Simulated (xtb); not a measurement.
xtb input (GFN2-xTB):

```bash
xtb mol.xyz --gfn 2 --ohess tight --chrg 0 --uhf 1
```
mol.xyz:
```
8

C      0.82415884    -0.01186777     0.02594995
C     -0.74979883     0.18394606    -0.00864179
S     -1.45869412    -1.47527082     0.02263737
H     -1.03162885     0.66666610     0.88242396
H     -1.02227113     0.74119402    -0.85874575
H      1.22278745     0.97566747    -0.01009818
H      1.10322142    -0.54153333     0.89396474
H      1.09409173    -0.54717966    -0.92165200
```

Output:

```
-----------------------------------------------------------
     |                   =====================                   |
     |                           x T B                           |
     |                   =====================                   |
     |                         S. Grimme                         |
     |          Mulliken Center for Theoretical Chemistry        |
     |                    University of Bonn                     |
      -----------------------------------------------------------

   xtb is free software: you can redistribute it and/or modify it under
   the terms of the GNU Lesser General Public License as published by
   the Free Software Foundation, either version 3 of the License, or
   (at your option) any later version.

   xtb is distributed in the hope that it will be useful,
   but WITHOUT ANY WARRANTY; without even the implied warranty of
   MERCHANTABILITY or FITNESS FOR A PARTICULAR PURPOSE.  See the
   GNU Lesser General Public License for more details.

   Cite this work as:
   * C. Bannwarth, E. Caldeweyher, S. Ehlert, A. Hansen, P. Pracht,
     J. Seibert, S. Spicher, S. Grimme, WIREs Comput. Mol. Sci., 2020, 11,
     e01493. DOI: 10.1002/wcms.1493

   for GFN2-xTB:
   * C. Bannwarth, S. Ehlert and S. Grimme., J. Chem. Theory Comput., 2019,
     15, 1652-1671. DOI: 10.1021/acs.jctc.8b01176
   for GFN1-xTB:
   * S. Grimme, C. Bannwarth, P. Shushkov, J. Chem. Theory Comput., 2017,
     13, 1989-2009. DOI: 10.1021/acs.jctc.7b00118
   for GFN0-xTB:
   * P. Pracht, E. Caldeweyher, S. Ehlert, S. Grimme, ChemRxiv, 2019, preprint.
     DOI: 10.26434/chemrxiv.8326202.v1
   for GFN-FF:
   * S. Spicher and S. Grimme, Angew. Chem. Int. Ed., 2020, 59, 15665-15673.
     DOI: 10.1002/anie.202004239

   for ALPB and GBSA implicit solvation:
   * S. Ehlert, M. Stahn, S. Spicher, S. Grimme, J. Chem. Theory Comput.,
     2021, 17, 4250-4261. DOI: 10.1021/acs.jctc.1c00471

   for ddCOSMO and CPCM-X implicit solvation:
   * M. Stahn, S. Ehlert, S. Grimme, J. Phys. Chem. A,
     2023, XX, XXXX-XXXX. DOI: 10.1021/acs.jpca.3c04382

   for DFT-D4:
   * E. Caldeweyher, C. Bannwarth and S. Grimme, J. Chem. Phys., 2017,
     147, 034112. DOI: 10.1063/1.4993215
   * E. Caldeweyher, S. Ehlert, A. Hansen, H. Neugebauer, S. Spicher,
     C. Bannwarth and S. Grimme, J. Chem. Phys., 2019, 150, 154122.
     DOI: 10.1063/1.5090222
   * E. Caldeweyher, J.-M. Mewes, S. Ehlert and S. Grimme, Phys. Chem. Chem. Phys.
     2020, 22, 8499-8512. DOI: 10.1039/D0CP00502A

   for sTDA-xTB:
   * S. Grimme and C. Bannwarth, J. Chem. Phys., 2016, 145, 054103.
     DOI: 10.1063/1.4959605

   in the mass-spec context:
   * V. Asgeirsson, C. Bauer and S. Grimme, Chem. Sci., 2017, 8, 4879.
[...]
      molecular mass/u    :       61.1259630
   center of mass at/Å    :       -0.7653046      -0.7092192       0.0022350
  moments of inertia/u·Å² :        0.1581452E+02   0.9039126E+02   0.9989199E+02
rotational constants/cm⁻¹ :        0.1065959E+01   0.1864963E+00   0.1687586E+00

 * 6 selected distances

     #   Z          #   Z                                           value/Å
     1   6 C        2   6 C                                       1.5192792 (max)
     2   6 C        4   1 H                                       1.0915375
     2   6 C        5   1 H                                       1.0914802
     1   6 C        6   1 H                                       1.0882534
     1   6 C        7   1 H                                       1.0875631 (min)
     1   6 C        8   1 H                                       1.0876226

 * 2 distinct bonds (by element types)

   Z      Z             #   av. dist./Å        max./Å        min./Å
   1 H    6 C           5     1.0892914     1.0915375     1.0875631
Molecule has the following symmetry elements: (sigma)
It seems to be the Cs point group
   6 C    6 C           1     1.5192792     1.5192792     1.5192792

           -------------------------------------------------
          |               Frequency Printout                |
           -------------------------------------------------
 projected vibrational frequencies (cm⁻¹)
eigval :       -0.00    -0.00    -0.00    -0.00     0.00     0.00
eigval :      213.72   300.33   704.44   762.09   993.87  1013.91
eigval :     1064.94  1208.51  1237.61  1403.16  1421.82  1483.93
eigval :     1491.83  2957.32  2968.22  3026.45  3040.30  3044.14
 reduced masses (amu)
   1:  7.29   2:  9.83   3: 29.28   4: 27.44   5: 18.52   6: 14.70   7:  2.49   8: 14.58
   9: 16.60  10:  2.82  11:  2.53  12:  4.44  13:  9.37  14:  3.37  15:  3.55  16:  2.82
  17:  2.03  18:  1.51  19:  1.57  20:  2.01  21:  1.46  22:  1.78  23:  1.96  24:  1.43
 IR intensities (km·mol⁻¹)
   1:  0.19   2:  3.59   3:  0.92   4:  0.64   5:  1.51   6:  0.88   7:  0.28   8:  1.50
   9: 15.93  10:  5.90  11:  1.21  12:  1.75  13:  1.17  14:  0.03  15: 11.15  16:  4.85
  17:  0.84  18:  6.59  19:  2.48  20:  6.34  21:  6.74  22: 26.07  23: 20.06  24: 10.59
 Raman intensities (Ä⁴*amu⁻¹)
   1:  0.00   2:  0.00   3:  0.00   4:  0.00   5:  0.00   6:  0.00   7:  0.00   8:  0.00
   9:  0.00  10:  0.00  11:  0.00  12:  0.00  13:  0.00  14:  0.00  15:  0.00  16:  0.00
  17:  0.00  18:  0.00  19:  0.00  20:  0.00  21:  0.00  22:  0.00  23:  0.00  24:  0.00
 output can be read by thermo (or use thermo option).
 writing <g98.out> molden fake output.
 recommended (thermochemical) frequency scaling factor: 1.0
           -------------------------------------------------
          |             Thermodynamic Functions             |
           -------------------------------------------------

cs  symmetry found (for desy threshold:  0.10E+00) used in thermo

          ...................................................
          :                      SETUP                      :
          :.................................................:
          :  # frequencies                          18      :
          :  # imaginary freq.                       0      :
          :  linear?                             false      :
          :  only rotor calc.                    false      :
          :  symmetry                               cs      :
          :  rotational number                       1      :
          :  scaling factor                  1.0000000      :
          :  rotor cutoff                   50.0000000 cm⁻¹ :
          :  imag. cutoff                  -20.0000000 cm⁻¹ :
          :.................................................:

    mode    ω/cm⁻¹     T·S(HO)/kcal·mol⁻¹    T·S(FR)/kcal·mol⁻¹   T·S(vib)
   ------------------------------------------------------------------------
       1    213.72    -0.59978 ( 99.70%)    -0.62588 (  0.30%)    -0.59986
   ------------------------------------------------------------------------

   temp. (K)  partition function   enthalpy   heat capacity  entropy
                                   cal/mol     cal/K/mol   cal/K/mol   J/K/mol
 298.15  VIB   2.22                  826.202      6.825      4.359
         ROT  0.289E+05              888.752      2.981     23.391
         INT  0.642E+05             1714.955      9.806     27.750
         TR   0.462E+27             1481.254      4.968     38.233
         TOT                        3196.2087    14.7741    65.9836   276.0756

       T/K    H(0)-H(T)+PV         H(T)/Eh          T*S/Eh         G(T)/Eh
   ------------------------------------------------------------------------
    298.15    0.509348E-02    0.696489E-01    0.313510E-01    0.382980E-01
   ------------------------------------------------------------------------

         :::::::::::::::::::::::::::::::::::::::::::::::::::::
         ::                  THERMODYNAMIC                  ::
         :::::::::::::::::::::::::::::::::::::::::::::::::::::
         :: total free energy          -9.993574794892 Eh   ::
         ::.................................................::
Note: The following floating-point exceptions are signalling: IEEE_DENORMAL
normal termination of xtb
         :: total energy              -10.031872767815 Eh   ::
         :: zero point energy           0.064555447428 Eh   ::
         :: G(RRHO) w/o ZPVE           -0.026257474505 Eh   ::
         :: G(RRHO) contrib.            0.038297972923 Eh   ::
         :::::::::::::::::::::::::::::::::::::::::::::::::::::

optimized geometry written to: xtbopt.xyz

           -------------------------------------------------
          | TOTAL ENERGY              -10.031872767815 Eh   |
          | TOTAL ENTHALPY             -9.962223837585 Eh   |
          | TOTAL FREE ENERGY          -9.993574794892 Eh   |
          | GRADIENT NORM               0.000296642528 Eh/α |
          | HOMO-LUMO GAP               5.534787979947 eV   |
           -------------------------------------------------

------------------------------------------------------------------------
------------------------------------------------------------------------
 total:
 SCF:
 ANC optimizer:
 analytical hessian:
```
